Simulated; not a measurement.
**BNHS+ (triplet): from Hartree-Fock to the top rungs, def2-QZVPP**

How much of the correlation energy of BNHS+ (triplet) does each wave-function method recover here?

Program: an electronic-structure code, Gaussian basis. Level of theory: def2-QZVPP, core rule «outside noble gas», up to 7 orbitals frozen. These are calculated values, not measurements.

Plan: UHF; ROHF; CCSD(T) on UHF.

2 further runs of the same task are left out: 2 set aside as unsound or not needed.

### 1 The geometry

The geometry is a PBE0/def2-TZVP stationary point (not a proven minimum) of the parent state, kept for this charge and spin.

4 atoms, charge 1, spin multiplicity 3.

Atoms are counted from 1 here; the program's logs count them from 0.

Bond lengths: B1–N2 1.256 Å, B1–H4 1.170 Å, N2–S3 1.585 Å. Angles: N2–B1–H4 180.0°, B1–N2–S3 180.0°.

In the tables R marks a restricted open-shell determinant and U an unrestricted one; energies count from the table's Hartree-Fock row.

### 2 UHF

File in.yaml:

```yaml
crystal:
  periodic: [false, false, false]
  atoms:
    - {symbol: B, position_ang: [0.000000, 0.000000, 0.731700]}
    - {symbol: N, position_ang: [0.000000, 0.000000, -0.524000]}
    - {symbol: S, position_ang: [0.000000, 0.000000, -2.109200]}
    - {symbol: H, position_ang: [0.000000, 0.000000, 1.901500]}
basis:
  gaussian: {orbitals: "def2-QZVPP.json"}
total_charge: 1
magnetization: {spin_polarized: true, initial_magnetization: 2}
hamiltonian: {xc: hf}
output: {orbitals: {seedname: orbitals}}
```

Command:

```
$ dft run in.yaml --threads 1 --pin off --events-out ev --progress --plain --max-ram 2393MiB
```

Log:

```text
Functional definition: HF
  name "HF"
  cite "Fock, Z. Phys. 61, 126 (1930) doi:10.1007/BF01340294"
  parent pbe
  exchange = exact_x
  correlation = 0
952 factors; their error is unknown
mean field evaluation 1: about -12973.6454 eV, gradient 3.9e1 eV
mean field evaluation 2: about -12975.8789 eV, gradient 3.0e1 eV
mean field evaluation 4: about -12979.7214 eV, gradient 1.1e0 eV
mean field evaluation 8: about -12979.7442 eV, gradient 1.2e-1 eV
mean field evaluation 16: about -12973.7152 eV, gradient 3.9e1 eV
mean field -12979.81199466 eV, -476.9992927712 hartree, gradient 1.6e-5 eV, S^2 2.037023; 0 other end points of the search recorded, 0 dependent functions left out
reference -12979.81199466 eV, -476.9992927712 hartree; 15, 13 occupied and 199, 201 virtual orbitals, 952 factors
Total energy: -12979.81199466 eV, -476.9992927712 hartree
```

It took 9 s on 1 thread of Arm Neoverse N1, shared host; peak memory 0.4 GiB.

From the report: ⟨S²⟩ of the determinant 2.037 (pure triplet: 2.00).

### 3 ROHF

Changes to in.yaml since step 2:

```diff
@@ -10,3 +10,3 @@
 total_charge: 1
-magnetization: {spin_polarized: true, initial_magnetization: 2}
+magnetization: {spin_polarized: false, initial_magnetization: 2}
 hamiltonian: {xc: hf}
```

The command is unchanged.

Log:

```text
Functional definition: HF
  name "HF"
  cite "Fock, Z. Phys. 61, 126 (1930) doi:10.1007/BF01340294"
  parent pbe
  exchange = exact_x
  correlation = 0
952 factors; their error is unknown
mean field evaluation 1: about -12973.6543 eV, gradient 5.2e1 eV
mean field evaluation 2: about -12971.2309 eV, gradient 5.3e1 eV
mean field evaluation 4: about -12979.4030 eV, gradient 3.1e0 eV
mean field evaluation 8: about -12979.4724 eV, gradient 2.2e-1 eV
mean field evaluation 16: about -12896.2785 eV, gradient 1.8e2 eV
mean field -12979.53990689 eV, -476.9892937301 hartree, gradient 3.3e-5 eV, S^2 2.000000; 0 other end points of the search recorded, 0 dependent functions left out
reference -12979.53990689 eV, -476.9892937301 hartree; 15, 13 occupied and 199, 201 virtual orbitals, 952 factors
Total energy: -12979.53990689 eV, -476.9892937301 hartree
```

Run time: 7 s. Hardware: 1 thread of Arm Neoverse N1, shared host; peak memory 0.39 GiB.

### 4 CCSD(T) on UHF

Changes to in.yaml since step 3:

```diff
@@ -10,4 +10,3 @@
 total_charge: 1
-magnetization: {spin_polarized: false, initial_magnetization: 2}
-hamiltonian: {xc: hf}
-output: {orbitals: {seedname: orbitals}}
+magnetization: {spin_polarized: true, initial_magnetization: 2}
+correlation: {method: ccsd_t, electrons: outside_noble_gas}
```

Command:

```
$ dft run in.yaml --threads 4 --pin off --events-out ev --progress --plain --max-ram 9574MiB
```

Log:

```text
Functional definition: HF
  name "HF"
  cite "Fock, Z. Phys. 61, 126 (1930) doi:10.1007/BF01340294"
  parent pbe
  exchange = exact_x
  correlation = 0
1298 factors; integrals over basis functions are off by at most 1.2e-3 eV
mean field evaluation 1: about -12973.7085 eV, gradient 3.9e1 eV
mean field evaluation 2: about -12973.7122 eV, gradient 3.9e1 eV
mean field evaluation 4: about -12979.6869 eV, gradient 3.5e0 eV
mean field evaluation 8: about -12979.8102 eV, gradient 2.6e-1 eV
mean field evaluation 16: about -12979.7844 eV, gradient 1.1e0 eV
mean field evaluation 32: about -12976.4329 eV, gradient 5.5e-2 eV
mean field evaluation 64: about -12974.8597 eV, gradient 1.0e-1 eV
mean field evaluation 96: about -12976.4329 eV, gradient 2.8e-2 eV
mean field evaluation 128: about -12979.8121 eV, gradient 1.5e-2 eV
mean field evaluation 160: about -12972.6671 eV, gradient 4.9e-3 eV
mean field evaluation 192: about -12972.1864 eV, gradient 5.7e0 eV
mean field evaluation 224: about -12974.8114 eV, gradient 3.9e0 eV
mean field evaluation 256: about -12976.4329 eV, gradient 2.7e-3 eV
mean field -12979.81212243 eV, -476.9992974666 hartree, gradient 4.8e-6 eV, S^2 2.037023; 3 other end points of the search recorded, 0 dependent functions left out
determinant -12979.81212243 eV, -476.9992974666 hartree, with singles and doubles -12992.19440201 eV, -477.4543378482 hartree
determinant -12976.43292208 eV, -476.8751141444 hartree, with singles and doubles -12988.15187886 eV, -477.3057778626 hartree
7 core orbitals not correlated: weight in the atoms' cores, before any rotation towards them, 1.000 or more for the frozen orbitals, at most 0.000 for the correlated occupied ones
reference -12979.81212243 eV, -476.9992974666 hartree; 8, 6 occupied and 199, 201 virtual orbitals, 1298 factors
second order -11.58417646 eV of doubles, -0.00000000 eV of singles
cycle   1  -12.11325044 eV  change    -1.2e0 eV  update   2.6e-2
cycle   2  -12.16228784 eV  change   -4.9e-2 eV  update   6.4e-3
cycle   3  -12.15992175 eV  change    2.4e-3 eV  update   3.1e-3
cycle   4  -12.16207604 eV  change   -2.2e-3 eV  update   1.5e-3
cycle   5  -12.16412120 eV  change   -2.0e-3 eV  update   7.5e-4
cycle   6  -12.16417919 eV  change   -5.8e-5 eV  update   3.5e-4
cycle   7  -12.16440819 eV  change   -2.3e-4 eV  update   1.1e-4
cycle   8  -12.16443028 eV  change   -2.2e-5 eV  update   3.9e-5
cycle   9  -12.16440431 eV  change    2.6e-5 eV  update   1.3e-5
cycle  10  -12.16439900 eV  change    5.3e-6 eV  update   4.6e-6
perturbative correction -0.65361425 eV, -0.0240198808 hartree
Total energy: -12992.63013568 eV, -477.4703507653 hartree
```

Run time: 54 s. Hardware: 4 threads of Arm Neoverse N1, shared host; peak memory 3.3 GiB.

From the report: ⟨S²⟩ of the determinant 2.037 (pure triplet: 2.00); correlation -12.8180 eV; T1 0.025; largest double amplitude 0.05.

### 5 Misses and costs

No level here is safe as a reference; UCCSD(T) serves as a yardstick only. 

Differences are taken before rounding.

```csv
method,energy from the lowest RHF (kcal/mol),from UCCSD(T) (kcal/mol),time
RHF,0.00,+301.87,
UHF,-6.28,+295.59,
UMP2,-273.41,+28.45,
UCCSD,-286.80,+15.07,
UCCSD(T),-301.87,0,54 s
```

### 6 Summary of results

| quantity | value |
| --- | --- |
| UCCSD(T) below the RHF energy | -13.0902 eV |
| UMP2 from UCCSD(T) | +28.45 kcal/mol |
